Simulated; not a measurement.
Results of PBE0 (PAW) for tetradymite Bi2Se3.

Settings: plane-wave cutoff 500 eV, 6×6×6 k mesh, gaussian smearing 0.02 eV, scalar-relativistic PAW data made under PBE.

Cell (relaxed with r²SCAN):

```cif
data_Bi6Se9
_chemical_formula_sum 'Bi6 Se9'
_space_group_name_H-M_alt 'R-3m :H'
_space_group_IT_number 166
_space_group_name_Hall '-R 3 2"'
_cell_length_a 4.16417
_cell_length_b 4.16417
_cell_length_c 30.21341
_cell_angle_alpha 90.000
_cell_angle_beta 90.000
_cell_angle_gamma 120.000
loop_
_atom_site_label
_atom_site_type_symbol
_atom_site_symmetry_multiplicity
_atom_site_Wyckoff_symbol
_atom_site_fract_x
_atom_site_fract_y
_atom_site_fract_z
_atom_site_occupancy
Bi1 Bi 6 c 0.00000 0.00000 0.39763 1
Se1 Se 3 a 0.00000 0.00000 0.00000 1
Se2 Se 6 c 0.00000 0.00000 0.21786 1
```
(The calculation used a cell of 5 atoms; values per cell refer to that cell.)

Q: What does this level give for the band gap?

A: 
band gap: 1.57 eV (on the SCF k mesh)

Measured, for comparison: band gap 0.3 eV (temperature not stated, not corrected to a static lattice; as tabulated in Park and Ryu (2016), arXiv:1610.06451).

Note: the cell comes from a level without a dispersion term, which matters for the spacing of layers, chains or molecules; cell and atoms aren't relaxed at this level (largest force component 0.14 eV/Å, pressure -0.6 GPa).

Spin–orbit coupling is not included; with these elements it can move the gap by several tenths of an eV or more.

Static lattice: no zero-point or thermal effects.

The program is a code for electronic structure.
